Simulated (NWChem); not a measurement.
# HF (hydrogen fluoride): B3LYP/6-31G(d) (spherical functions)

We compute energy and forces of HF (hydrogen fluoride). 

The results are computed with NWChem 7.3.0.

1 further run of the same task is left out (set aside as unsound or not needed).

**What was measured.**

NIST CCCBDB quotes, for the gas: dipole moment 1.82 D.

The runs below are set against these values where they give the same quantity.

**1. Starting point**

The species is HF (2 atoms), meant as a singlet with charge 0. As SMILES, `F`. The shape is that of a PBE0-D4/def2-TZVP optimisation.

Bond lengths: F1–H2 0.920 Å.

**2. Energy and gradient at B3LYP/6-31G(d) (spherical functions)**

File input.xyz:

```xyz
2

F     -0.390000     0.144600    -0.196400
H      0.390000    -0.144600     0.196400
```

File input.nw:

```
start input
memory stack 880 mb heap 220 mb global 1100 mb
charge 0

geometry noautosym nocenter noautoz
  load format xyz input.xyz
end

basis "ao basis" spherical bse
  F library 6-31G*
  H library 6-31G*
end

dft
  xc b3lyp
  grid xfine
  convergence energy 1e-08
  maxiter 100
  mulliken
end

task dft gradient
```

Run with:

```sh
nwchem input.nw > input.out
```

Standard output:

```text
[...]
          Wavefunction type:  closed shell.
          No. of atoms     :     2
          No. of electrons :    10
[...]
          Charge           :     0
          Spin multiplicity:     1
[...]
          AO basis - number of functions:    16
[...]
              XC Information
              --------------
                         B3LYP Method XC Potential
                     Hartree-Fock (Exact) Exchange  0.200
                        Slater Exchange Functional  0.800 local
                    Becke 1988 Exchange Functional  0.720 non-local
              Lee-Yang-Parr Correlation Functional  0.810
                  VWN I RPA Correlation Functional  0.190 local
[...]
 d= 0,ls=0.0,diis     1   -100.3895703688 -1.06D+02  3.05D-02  2.95D-01     0.2
[...]
 d= 0,ls=0.0,diis     6   -100.4179475208 -2.18D-09  6.90D-07  8.82D-10     0.7
         Total DFT energy =     -100.417947520833
      One electron energy =     -150.692756996216
           Coulomb energy =       55.972622705942
    Exchange-Corr. energy =      -10.874765916591
 Nuclear repulsion energy =        5.176952686031
[...]
      Total Density - Mulliken Population Analysis
     ---------------------------------------------
    Atom       Charge   Shell Charges
 -----------   ------   -------------------------------------------------------
    1 F    9     9.49   2.00  0.92  3.32  1.05  2.18  0.02
    2 H    1     0.51   0.43  0.08
[...]
  wavefunction    = closed shell
                         DFT ENERGY GRADIENTS
    atom               coordinates                        gradient
                 x          y          z           x          y          z
   1 F      -0.736993   0.273254  -0.371142    0.014159  -0.005250   0.007130
   2 H       0.736993  -0.273254   0.371142   -0.014159   0.005250  -0.007130
[...]
```

Run time: 1.4 s. Hardware: 1 thread of Intel Xeon Platinum 8375C at 2.90GHz (Ice Lake), shared host; peak memory 0.11 GiB.

**3. Summary of results**

Level: B3LYP/6-31G* (spherical functions).

| quantity | value |
| --- | --- |
| total energy | -100.41795 Eh |
| dipole moment | 1.85 D |
| HOMO energy | -10.24 eV |
| LUMO energy | 1.87 eV |
| HOMO–LUMO gap | 12.11 eV |
| largest force on an atom | 0.859 eV/Å |

**Reading.** The largest force is 0.86 eV/Å: the shape isn't a stationary point for this species at this level. Experiment gives 1.82 D for the dipole moment (NIST CCCBDB), so the computed value is 0.03 D (1.4 %) too high.
